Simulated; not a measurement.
One crystal and one scan (energy against volume) at two levels, PBEsol (plane waves to 420 eV, PAW, scalar-relativistic) and PBE (plane waves to 420 eV, PAW, scalar-relativistic), each from its own relaxed cell and on its own mesh. The cell shown is that of PBEsol.

MgO (rock salt)

```
MgO
1.0
    0.00000     2.10706     2.10706
    2.10706     0.00000     2.10706
    2.10706     2.10706     0.00000
Mg O
1 1
Direct
  0.00000   0.00000   0.00000
  0.50000   0.50000   0.50000
```

This relaxed cell (volume V₀) is scaled evenly in all directions, its shape held. Symmetry pins the atoms to their sites.

E stands for the smeared free energy. MgO was relaxed with its symmetry unable to fall. The relaxation of MgO began in P3_121 and ended in this group. Percentages come from the unrounded values. Both scans cover V/V₀ from 0.840 to 1.160.

Results of PBEsol:

```
Item                                                     Result
-------------------------------------------------------  ------
Lattice constant a (Å)                                    4.214
Pressure at the smallest volume (GPa)                      39.4
Energy cost of the largest compression (meV/atom)         158.4
Energy cost of the largest expansion (meV/atom)            91.2
Bulk modulus B₀ (third-order Birch-Murnaghan fit) (GPa)   157.4
Pressure for 5 % compression (fit) (GPa)                    9.0
```

### Question
Estimate the PBE values.

### Answer
```csv
quantity,PBE,PBEsol − PBE
Lattice constant a (Å),4.254,-0.040 (-0.9 %)
Pressure at the smallest volume (GPa),37.2,+2.2 (+5.8 %)
Energy cost of the largest compression (meV/atom),154.0,+4.4 (+2.9 %)
Energy cost of the largest expansion (meV/atom),89.0,+2.2 (+2.5 %)
Bulk modulus B₀ (third-order Birch-Murnaghan fit) (GPa),149.0,+8.4 (+5.6 %)
Pressure for 5 % compression (fit) (GPa),8.5,+0.5 (+6 %)
```

PBEsol gives the higher value for: pressure at the smallest volume; energy cost of the largest compression; energy cost of the largest expansion; bulk modulus B₀; pressure for 5 % compression. PBEsol gives the lower value for: lattice constant a. For the lattice constant a the reference is 4.189 Å (measured, corrected to the static lattice; as given in Daniel Mejia-Rodriguez, S. B. Trickey, Physical Review B (2018), arXiv:1807.09216): PBEsol lies nearer. For the bulk modulus B₀ the reference is 169.8 GPa (measured, corrected to the static lattice; as given in Daniel Mejia-Rodriguez, S. B. Trickey, Physical Review B (2018), arXiv:1807.09216): both lie below it, PBEsol nearer. 

(A scan under strain: stresses follow from slopes of the energy per volume, elastic moduli from its curvatures.)
